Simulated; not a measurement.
SrO (rock salt, space group No. 225), LDA (plane waves, PAW), all energies at zero smearing, with the estimated change up to a 700 eV cutoff added, with one set of potentials and settings (totals compare only within such a set). Cell of 2 atoms (1 Sr, 1 O): -4002.838 eV.

```json
[
 {"element": "Sr", "reference phase": "Fm-3m, 1 atoms in the cell", "E (eV/atom)": "-3444.3169"},
 {"element": "O", "reference phase": "C2/m, 4 atoms in the cell, spin-polarised", "E (eV/atom)": "-552.6518"}
]
```

Formation energy per atom, worked out: (-4002.838 − 1×(-3444.3169) − 1×(-552.6518))/2 = -2.935 eV/atom (-283 kJ per mol of atoms), at 0 K, without zero-point energy or fitted corrections.

Measured, for comparison: ΔH_f (eV/atom) -3.07 [room temperature; 298 K; as given in arXiv:1811.08952] against -2.93. The calculation is for a static lattice.

The cell was relaxed with LDA under the symmetry of its start; phonons on a q-mesh show no instability. The references are the lowest solids computed at this level, not always the standard phases (solids in place of the gases).

Potentials: the later of the program's two PAW sets.
